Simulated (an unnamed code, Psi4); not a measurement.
Enthalpy of formation at 298 K: 6 cases among fluorocarbons and fluorinated organics, in kcal/mol, species as SMILES. Conventions: dispersion terms only where a functional's name holds one; frozen cores in correlated levels; open shells spin-unrestricted; spin-orbit terms left out; 6-311+G** with 5d; non-relativistic; 6-31G* and kin with 6d, 5d where marked. First-principles rows: single points at B3LYP-D3(BJ) geometries (unnamed code), with unscaled harmonic terms from B3LYP/6-31G* (unnamed code) at its own minima, enthalpies of formation by atomisation with measured atoms.

Measured values: Active Thermochemical Tables 1.112 (ions: stationary electron), as tabulated in the package chemicals; G2/97 table in ASE (Curtiss et al.), the entry of C2F4 doubted and unchecked; they hold spin-orbit and core effects, anharmonicity. For C=C(F)F (enthalpy of formation at 298 K) the tabulated value and RI-MP2/CBS(aug-cc-pVTZ,aug-cc-pVQZ)+[CCSD(T)-MP2]/aug-cc-pVTZ (unnamed code) part by 4.2 kcal/mol: another conformer or state, missing terms or a fault of the table's entry are possible. For FC(F)=C(F)F (enthalpy of formation at 298 K) the tabulated value and RI-MP2/CBS(cc-pVTZ,cc-pVQZ)+[CCSD(T)-MP2]/cc-pVTZ (unnamed code) part by 3.5 kcal/mol: another conformer or state, missing terms or a fault of the table's entry are possible.

| species | atoms | measured | error of B3LYP/6-31G* (unnamed code) | error of HF/6-31G* (unnamed code) | error of B3LYP/6-31+G* (unnamed code) | error of wB97X-D/6-311+G** (Psi4) | error of MP2/6-31G* (unnamed code) | error of PBE0/def2-TZVPD (unnamed code) | error of wB97X-V/def2-TZVPD (unnamed code) |
|---|---|---|---|---|---|---|---|---|---|
| FC(F)F [fluoroform] | 5 | -166.3 | -2.1 | 146.7 | 10.8 | 9.0 | 9.7 | -0.4 | -1.4 |
| FCF [difluoromethane] | 5 | -107.8 | 0.6 | 130.8 | 6.4 | 6.4 | 22.7 | 1.0 | -0.4 |
| FC(F)(F)F | 5 | -223.1 | -5.5 | 161.6 | 16.7 | 12.4 | -4.0 | -1.4 | -2.2 |
| C=CF | 6 | -34.1 | 1.9 | 159.2 | 7.8 | 6.5 | 36.6 | -1.4 | 1.5 |
| C=C(F)F | 6 | -79.6 | -5.1 | 172.8 | 6.8 | 3.6 | 21.4 | -8.2 | -4.5 |
| FC(=C(F)F)F | 6 | -157.4 | -8.9 | 212.4 | 12.2 | 6.8 | 3.3 | -12.0 | -7.4 |

| level | cases | mean signed error | mean absolute error | median absolute error | largest absolute error |
|---|---|---|---|---|---|
| B3LYP/6-31G* (unnamed code) | 6 | -3.18 | 4.02 | 3.60 | 8.9 |
| HF/6-31G* (unnamed code) | 6 | 163.92 | 163.92 | 160.40 | 212.4 |
| B3LYP/6-31+G* (unnamed code) | 6 | 10.12 | 10.12 | 9.30 | 16.7 |
| wB97X-D/6-311+G** (Psi4) | 6 | 7.45 | 7.45 | 6.65 | 12.4 |
| MP2/6-31G* (unnamed code) | 6 | 14.95 | 16.28 | 15.55 | 36.6 |
| PBE0/def2-TZVPD (unnamed code) | 6 | -3.73 | 4.07 | 1.40 | 12.0 |
| wB97X-V/def2-TZVPD (unnamed code) | 6 | -2.40 | 2.90 | 1.85 | 7.4 |

B3LYP/6-31G* lies above in 2 of 6 cases and within 2 kcal/mol in 2; mean signed error -3.18 kcal/mol, mean absolute 4.02 kcal/mol (2.73 over the 3 cases of up to 5 atoms, 5.30 over the larger). These figures hold for the species listed.

How the rows were picked: cases drawn at random among the computed members of the class that have a tabulated value. The batch they came from held 6 cases of this property in the class: 6 with a tabulated value, 0 with clean coupled cluster alone, 0 with neither, which enter no statistics. The levels are drawn from those run on every case listed, the commonest habits more often. No case is left out for the size of its miss. Left out are saddle points of the reference geometry, anions that the best level run finds unbound, excited spin states, species near biochemistry, 298 K rows of species without real B3LYP wavenumbers, cases with under five habitual levels, runs that failed or that the program found above a lower state of the same kind, table entries that another table contradicts, and a share of species set aside by lot.
